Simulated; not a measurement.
# MgNaH (singlet): wave-function methods side by side at scale of all distances = 1.483, cc-pVTZ

Aim: climb from Hartree-Fock through coupled cluster for MgNaH (singlet) at one geometry and basis, and see what each rung misses.

The runs use an electronic-structure code, Gaussian basis; cc-pVTZ, core rule «outside noble gas», up to 10 orbitals frozen.

Plan: UHF; CCSD(T) on RHF; CCSD(T) on UHF; BCCD(T) on RHF; CCSDT(Q) on RHF; CCSDT(Q) on UHF; Full CI.

29 further runs of the same task are left out: 16 for a known fault of the program, 12 that didn't finish, 1 set aside as unsound or not needed.

### Step 1. The system

The geometry derives from a PBE0/def2-TZVP stationary point (not a proven minimum). All distances are scaled together.

3 atoms, charge 0, spin multiplicity 1.

Atoms are counted from 1 here; the program's logs count them from 0.

No contacts short enough for the rule that draws bonds.

In the tables R marks a restricted determinant and U an unrestricted one; energies count from the table's Hartree-Fock row.

### Step 2. UHF

The input, in.yaml:

```yaml
crystal:
  periodic: [false, false, false]
  atoms:
    - {symbol: Na, position_ang: [0.000000, 0.000000, 3.845716]}
    - {symbol: Mg, position_ang: [0.000000, 0.000000, -0.627161]}
    - {symbol: H, position_ang: [0.000000, 0.000000, -3.218555]}
basis:
  gaussian: {orbitals: cc-pVTZ}
magnetization: {spin_polarized: true, initial_magnetization: 0}
hamiltonian: {xc: hf}
output: {orbitals: {seedname: orbitals}}
```

Started as:

```bash
$ dft run in.yaml --threads 1 --pin off --events-out ev --progress --plain --max-ram 2393MiB
```

Output:

```text
Functional definition: HF
  name "HF"
  cite "Fock, Z. Phys. 61, 126 (1930) doi:10.1007/BF01340294"
  parent pbe
  exchange = exact_x
  correlation = 0
732 factors; their error is unknown
mean field evaluation 1: about -9847.1518 eV, gradient 7.6e0 eV
mean field evaluation 2: about -9848.4569 eV, gradient 3.1e0 eV
mean field evaluation 4: about -9848.7875 eV, gradient 1.9e-1 eV
mean field evaluation 8: about -9849.3295 eV, gradient 2.6e-2 eV
mean field evaluation 16: about -9849.8543 eV, gradient 1.0e0 eV
mean field evaluation 32: about -9849.4718 eV, gradient 1.1e-1 eV
mean field evaluation 64: about -9850.0120 eV, gradient 1.9e-1 eV
mean field evaluation 96: about -9848.4150 eV, gradient 3.2e0 eV
mean field evaluation 128: about -9849.3295 eV, gradient 4.4e-3 eV
mean field evaluation 160: about -9834.2801 eV, gradient 1.2e1 eV
mean field -9850.01552210 eV, -361.9813938567 hartree, gradient 9.7e-6 eV, S^2 1.078017; 5 other end points of the search recorded, 0 dependent functions left out
reference -9850.01552210 eV, -361.9813938567 hartree; 12, 12 occupied and 70, 70 virtual orbitals, 732 factors
Total energy: -9850.01552210 eV, -361.9813938567 hartree
```

It took 3 s on 1 thread of Arm Neoverse V2, shared host.

From the report: ⟨S²⟩ of the determinant 1.078 (pure singlet: 0.00). The determinant is far from a pure spin state, so its energy mixes those of several spin states (harmless only where they are near-degenerate, as at dissociation).

The unrestricted solution breaks the spin symmetry, so the restricted determinant is unstable here.

### Step 3. CCSD(T) on RHF

in.yaml, as its differences from that of step 2:

```diff
@@ -8,4 +8,3 @@
   gaussian: {orbitals: cc-pVTZ}
-magnetization: {spin_polarized: true, initial_magnetization: 0}
-hamiltonian: {xc: hf}
-output: {orbitals: {seedname: orbitals}}
+magnetization: {spin_polarized: false}
+correlation: {method: ccsd_t, electrons: outside_noble_gas}
```

Launched as before.

Output, shortened:

```text
Functional definition: HF
  name "HF"
  cite "Fock, Z. Phys. 61, 126 (1930) doi:10.1007/BF01340294"
  parent pbe
[...]
455 factors; integrals over basis functions are off by at most 1.3e-3 eV
[...]
mean field -9849.33046612 eV, -361.9562185141 hartree, gradient 2.3e-6 eV, S^2 0.000000; 1 other end points of the search recorded, 0 dependent functions left out; unrestricted orbitals would lower it
10 core orbitals not correlated: weight in the atoms' cores, before any rotation towards them, 1.000 or more for the frozen orbitals, at most 0.000 for the correlated occupied ones
reference -9849.33046612 eV, -361.9562185141 hartree; 2, 2 occupied and 70, 70 virtual orbitals, 455 factors
second order -1.46390969 eV of doubles, -0.00000000 eV of singles
cycle   1  -1.75186581 eV  change   -2.9e-1 eV  update   9.1e-2
[...]
cycle  17  -2.06304831 eV  change    1.6e-6 eV  update   3.0e-6
perturbative correction -0.07176080 eV, -0.0026371606 hartree
Total energy: -9851.46527522 eV, -362.0346713015 hartree
```

Run time: 1.2 s. Hardware: 1 thread of Arm Neoverse V2, shared host.

From the report: correlation -2.1348 eV; T1 0.060; largest double amplitude 0.19.

### Step 4. CCSD(T) on UHF

in.yaml, as its differences from that of step 3:

```diff
@@ -8,3 +8,3 @@
   gaussian: {orbitals: cc-pVTZ}
-magnetization: {spin_polarized: false}
+magnetization: {spin_polarized: true, initial_magnetization: 0}
 correlation: {method: ccsd_t, electrons: outside_noble_gas}
```

The command is unchanged.

Output, shortened:

```text
Functional definition: HF
  name "HF"
  cite "Fock, Z. Phys. 61, 126 (1930) doi:10.1007/BF01340294"
  parent pbe
[...]
455 factors; integrals over basis functions are off by at most 1.3e-3 eV
[...]
mean field -9850.01653153 eV, -361.9814309527 hartree, gradient 2.9e-6 eV, S^2 1.078017; 17 other end points of the search recorded, 0 dependent functions left out
determinant -9850.01653153 eV, -361.9814309527 hartree, with singles and doubles -9851.31955781 eV, -362.0293162852 hartree
determinant -9848.56432413 eV, -361.9280633151 hartree, with singles and doubles -9850.47896044 eV, -361.9984249016 hartree
determinant -9848.19587876 eV, -361.9145231977 hartree, with singles and doubles -9849.01603686 eV, -361.9446634516 hartree
determinant -9848.10454070 eV, -361.9111665859 hartree, with singles and doubles -9849.34474482 eV, -361.9567432466 hartree
determinant -9847.31428081 eV, -361.8821250702 hartree, with singles and doubles -9848.61749627 eV, -361.9300173552 hartree
determinant -9847.00138184 eV, -361.8706262454 hartree, with singles and doubles -9848.72408815 eV, -361.9339345345 hartree
determinant -9849.33046612 eV, -361.9562185141 hartree, with singles and doubles -9851.46427264 eV, -362.0346344570 hartree
10 core orbitals not correlated: weight in the atoms' cores, before any rotation towards them, 1.000 or more for the frozen orbitals, at most 0.000 for the correlated occupied ones
reference -9850.01653153 eV, -361.9814309527 hartree; 2, 2 occupied and 70, 70 virtual orbitals, 455 factors
second order -0.71307998 eV of doubles, -0.00000000 eV of singles
cycle   1  -1.25611590 eV  change   -5.7e-2 eV  update   2.8e-2
[...]
cycle  20  -1.31556629 eV  change   -2.4e-6 eV  update   1.6e-6
perturbative correction -0.05202965 eV, -0.0019120545 hartree
WARN: the results are in doubt because among natural orbitals full CI differs from the method by -0.095 eV
Total energy: -9851.38412748 eV, -362.0316891767 hartree
In doubt: among natural orbitals full CI differs from the method by -0.095 eV
```

Run time: 9 s. Hardware: 1 thread of Arm Neoverse V2, shared host.

From the report: ⟨S²⟩ of the determinant 1.078 (pure singlet: 0.00); correlation -1.3676 eV; T1 0.144; largest double amplitude 0.11. The determinant is far from a pure spin state, so its energy mixes those of several spin states (harmless only where they are near-degenerate, as at dissociation). Mind the lines of doubt at the end of the log.

### Step 5. BCCD(T) on RHF

in.yaml, as its differences from that of step 4:

```diff
@@ -8,3 +8,3 @@
   gaussian: {orbitals: cc-pVTZ}
-magnetization: {spin_polarized: true, initial_magnetization: 0}
-correlation: {method: ccsd_t, electrons: outside_noble_gas}
+magnetization: {spin_polarized: false}
+correlation: {method: bccd_t, electrons: outside_noble_gas}
```

The command is unchanged.

Output, shortened:

```text
Functional definition: HF
  name "HF"
  cite "Fock, Z. Phys. 61, 126 (1930) doi:10.1007/BF01340294"
  parent pbe
[...]
455 factors; integrals over basis functions are off by at most 1.3e-3 eV
[...]
mean field -9849.33046612 eV, -361.9562185141 hartree, gradient 2.3e-6 eV, S^2 0.000000; 1 other end points of the search recorded, 0 dependent functions left out; unrestricted orbitals would lower it
10 core orbitals not correlated: weight in the atoms' cores, before any rotation towards them, 1.000 or more for the frozen orbitals, at most 0.000 for the correlated occupied ones
reference -9849.33046612 eV, -361.9562185141 hartree; 2, 2 occupied and 70, 70 virtual orbitals, 455 factors
second order -1.46390969 eV of doubles, -0.00000000 eV of singles
cycle   1  -1.76206132 eV  change   -3.0e-1 eV  update   9.1e-2
[...]
cycle  17  -2.06718031 eV  change   -1.2e-6 eV  update   1.6e-6
perturbative correction -0.07137062 eV, -0.0026228220 hartree
Total energy: -9851.46901705 eV, -362.0348088112 hartree
```

Wall time 1.4 s (1 thread of Arm Neoverse V2, shared host).

From the report: correlation -2.1386 eV; largest double amplitude 0.20.

### Step 6. CCSDT(Q) on RHF

in.yaml, as its differences from that of step 5:

```diff
@@ -9,2 +9,2 @@
 magnetization: {spin_polarized: false}
-correlation: {method: bccd_t, electrons: outside_noble_gas}
+correlation: {method: ccsdt_q, electrons: outside_noble_gas}
```

Launched as before.

Output, shortened:

```text
Functional definition: HF
  name "HF"
  cite "Fock, Z. Phys. 61, 126 (1930) doi:10.1007/BF01340294"
  parent pbe
[...]
895 factors; integrals over basis functions are off by at most 2.5e-7 eV
[...]
mean field -9849.33046627 eV, -361.9562185195 hartree, gradient 2.0e-6 eV, S^2 0.000000; 0 other end points of the search recorded, 0 dependent functions left out; unrestricted orbitals would lower it
10 core orbitals not correlated: weight in the atoms' cores, before any rotation towards them, 1.000 or more for the frozen orbitals, at most 0.000 for the correlated occupied ones
reference -9849.33046627 eV, -361.9562185195 hartree; 2, 2 occupied and 70, 70 virtual orbitals, 895 factors
second order -1.46394121 eV of doubles, -0.00000000 eV of singles
cycle   1  -1.75183708 eV  change   -2.9e-1 eV  update   9.5e-2
[...]
cycle  25  -2.16188527 eV  change    8.3e-8 eV  update   1.8e-7
perturbative correction -0.00237534 eV, -0.0000872920 hartree
Total energy: -9851.49472688 eV, -362.0357536300 hartree
```

Wall time 14 s (1 thread of Arm Neoverse V2, shared host); peak memory 0.29 GiB.

From the report: correlation -2.1643 eV; T1 0.078; largest double amplitude 0.23.

### Step 7. CCSDT(Q) on UHF

in.yaml, as its differences from that of step 6:

```diff
@@ -8,3 +8,3 @@
   gaussian: {orbitals: cc-pVTZ}
-magnetization: {spin_polarized: false}
+magnetization: {spin_polarized: true, initial_magnetization: 0}
 correlation: {method: ccsdt_q, electrons: outside_noble_gas}
```

Same command.

Output, shortened:

```text
Functional definition: HF
  name "HF"
  cite "Fock, Z. Phys. 61, 126 (1930) doi:10.1007/BF01340294"
  parent pbe
[...]
895 factors; integrals over basis functions are off by at most 2.5e-7 eV
[...]
mean field -9850.01653322 eV, -361.9814310147 hartree, gradient 2.7e-6 eV, S^2 1.078017; 17 other end points of the search recorded, 0 dependent functions left out
determinant -9850.01653322 eV, -361.9814310147 hartree, with singles and doubles -9851.31883806 eV, -362.0292898349 hartree
determinant -9848.56432735 eV, -361.9280634333 hartree, with singles and doubles -9850.47776105 eV, -361.9983808251 hartree
determinant -9848.19588498 eV, -361.9145234260 hartree, with singles and doubles -9849.01541121 eV, -361.9446404596 hartree
determinant -9848.10455013 eV, -361.9111669323 hartree, with singles and doubles -9849.34570022 eV, -361.9567783566 hartree
determinant -9847.31429141 eV, -361.8821254598 hartree, with singles and doubles -9848.60437125 eV, -361.9295350197 hartree
determinant -9847.00144151 eV, -361.8706284381 hartree, with singles and doubles -9848.71837637 eV, -361.9337246305 hartree
determinant -9849.33046627 eV, -361.9562185195 hartree, with singles and doubles -9851.46376406 eV, -362.0346157674 hartree
10 core orbitals not correlated: weight in the atoms' cores, before any rotation towards them, 1.000 or more for the frozen orbitals, at most 0.000 for the correlated occupied ones
reference -9850.01653322 eV, -361.9814310147 hartree; 2, 2 occupied and 70, 70 virtual orbitals, 895 factors
second order -0.71308594 eV of doubles, -0.00000000 eV of singles
cycle   1  -0.90063696 eV  change   -1.9e-1 eV  update   7.7e-2
[...]
cycle   6  -1.45741504 eV  change    1.9e-7 eV  update   5.0e-8
perturbative correction -0.01776046 eV, -0.0006526847 hartree
Total energy: -9851.49170872 eV, -362.0356427144 hartree
```

Wall time 98 s (1 thread of Arm Neoverse V2, shared host); peak memory 0.64 GiB.

From the report: ⟨S²⟩ of the determinant 1.078 (pure singlet: 0.00); correlation -1.4752 eV; T1 0.215; largest double amplitude 0.26. The determinant is far from a pure spin state, so its energy mixes those of several spin states (harmless only where they are near-degenerate, as at dissociation).

### Step 8. Full CI

in.yaml, as its differences from that of step 7:

```diff
@@ -8,3 +8,2 @@
   gaussian: {orbitals: cc-pVTZ}
-magnetization: {spin_polarized: true, initial_magnetization: 0}
-correlation: {method: ccsdt_q, electrons: outside_noble_gas}
+correlation: {method: fci, electrons: outside_noble_gas}
```

Same command.

Output:

```text
Functional definition: HF
  name "HF"
  cite "Fock, Z. Phys. 61, 126 (1930) doi:10.1007/BF01340294"
  parent pbe
  exchange = exact_x
  correlation = 0
895 factors; integrals over basis functions are off by at most 2.5e-7 eV
mean field evaluation 1: about -9847.6867 eV, gradient 1.1e1 eV
mean field evaluation 2: about -9847.6911 eV, gradient 1.1e1 eV
mean field evaluation 4: about -9849.2641 eV, gradient 1.7e0 eV
mean field evaluation 8: about -9849.3305 eV, gradient 1.1e-3 eV
mean field -9849.33046627 eV, -361.9562185195 hartree, gradient 2.0e-6 eV, S^2 0.000000; 0 other end points of the search recorded, 0 dependent functions left out; unrestricted orbitals would lower it
mean field evaluation 16: about -9849.4297 eV, gradient 4.6e0 eV
10 core orbitals not correlated: weight in the atoms' cores, before any rotation towards them, 1.000 or more for the frozen orbitals, at most 0.000 for the correlated occupied ones
reference -9849.33046627 eV, -361.9562185195 hartree; 2, 2 occupied and 70, 70 virtual orbitals, 895 factors
state -9851.49552654 eV, -362.0357830169 hartree
Total energy: -9851.49552654 eV, -362.0357830169 hartree
```

It took 22 s on 1 thread of Arm Neoverse V2, shared host; peak memory 0.4 GiB.

From the report: 1,665,232 determinants, symmetry A1.

### Step 9. How many determinants matter

Natural occupations of the FCI state about the gap (report; correlated orbitals 1 to 10): 1.886, 1.710, 0.249, 0.054, 0.029, 0.029, 0.010, 0.007, 0.007, 0.007. The count of effectively unpaired electrons, Σ n²(2 − n)², is 0.50; a single determinant of this spin has 0.

### Step 10. Misses and costs

The yardstick is full CI for this spin, exact in this basis with these frozen cores. Rows without a time come out of other runs: HF, MP2 and CCSD of CCSD(T), CCSDT of CCSDT(Q).

Differences are taken before rounding.

| method | energy from the lowest RHF (meV) | from FCI (meV) | time |
| --- | --- | --- | --- |
| RHF | 0.0 | +2165.1 |  |
| UHF | -686.1 | +1479.0 |  |
| RMP2 | -1463.9 | +701.2 |  |
| UMP2 | -1399.1 | +765.9 |  |
| RCCSD | -2063.0 | +102.0 |  |
| UCCSD | -2001.6 | +163.4 |  |
| RCCSD(T) | -2134.8 | +30.3 | 1.2 s |
| UCCSD(T) | -2053.7 | +111.4 | 9 s |
| BCCD(T) | -2138.6 | +26.5 | 1.4 s |
| RCCSDT | -2161.9 | +3.2 |  |
| UCCSDT | -2143.5 | +21.6 |  |
| RCCSDT(Q) | -2164.3 | +0.8 | 14 s |
| UCCSDT(Q) | -2161.2 | +3.8 | 98 s |
| FCI | -2165.1 | 0 | 22 s |

Among the levels timed on like hardware and quicker than the yardstick, those that no quicker one beats, quickest first: RCCSD(T) (1.2 s, +30.3 meV); BCCD(T) (1.4 s, +26.5 meV); RCCSDT(Q) (14 s, +0.8 meV).


### Step 11. Outcome

```
                         quantity                                                    value
          FCI from the RHF energy                                               -2.1651 eV
                    RMP2 from FCI                                               +701.2 meV
                    UMP2 from FCI                                               +765.9 meV
                   RCCSD from FCI                                               +102.0 meV
                RCCSD(T) from FCI                                                +30.3 meV
                UCCSD(T) from FCI                                               +111.4 meV
               RCCSDT(Q) from FCI                                                 +0.8 meV
               UCCSDT(Q) from FCI                                                 +3.8 meV
levels within 1 kcal/mol (43 meV)  RCCSD(T), BCCD(T), RCCSDT, UCCSDT, RCCSDT(Q), UCCSDT(Q)
                    T1 diagnostic                                                    0.060
   effectively unpaired electrons                                                     0.50
```

RCCSD(T) misses by +30.3 meV, 1.4 % of the correlation energy. CCSD(T) misses by +30.3 meV on the restricted determinant and by +111.4 meV on the unrestricted one; the two need not hold the same state or core. The occupations show some static correlation. These misses are within one basis, not against nature.

RCCSDT(Q) reaches 0.8 meV from the reference in 14 s, where FCI took 22 s; the quickest level in the cost chart, RCCSD(T), takes 1.2 s and misses by 30.3 meV.
